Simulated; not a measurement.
In DFT-PBEsol with PAW potentials, Mg2Si in the fluorite or antifluorite type structure (Fm-3m) relaxes to a = 6.326 Å. Si has 8 nearest neighbours from 2.74 Å (cubic); Mg has 4 nearest neighbours from 2.74 Å (tetrahedral). Its formation energy from the elements is -156 meV/atom, with no fitted shifts.

The Kohn–Sham gap is 0.11 eV (indirect). The valence maximum lies at Γ and the conduction minimum at X (3 equivalent valleys). The screened hybrid HSE06 puts the gap at 0.56 eV. The electron mass is 0.18, 0.18, 0.58 mₑ (principal values).

The bulk modulus is 56.0 GPa. The relaxed-ion elastic constants in GPa are C11 = 119, C12 = 24.6, C44 = 46.3. The elastic constants imply a Debye temperature near 571 K. Bader charges are Si -2.95, Mg +1.47 e.

Measured, for comparison: gap (eV) 0.77 [indirect, Γ–X; temperature not stated; as given in Byungki Ryu, Sungjin Park, Eun-Ae Choi et al., Journal of the Korean Physical Society (2019), arXiv:1905.06140] against 0.11; HSE06 0.56; B₀ (GPa) 55.0 [temperature not stated; sources disagree; as given in M. Råsander, M. A. Moram, The Journal of Chemical Physics (2015), arXiv:1505.02379] against 56.0; C11 (GPa) 121 [temperature not stated; as given in M. Råsander, M. A. Moram, The Journal of Chemical Physics (2015), arXiv:1505.02379] against 119. The calculation is for a static lattice.

Symmetry was held in the PBEsol relaxation. The references are the lowest solids computed at this level, not always the standard phases.

Potentials: the later of the program's two PAW sets.
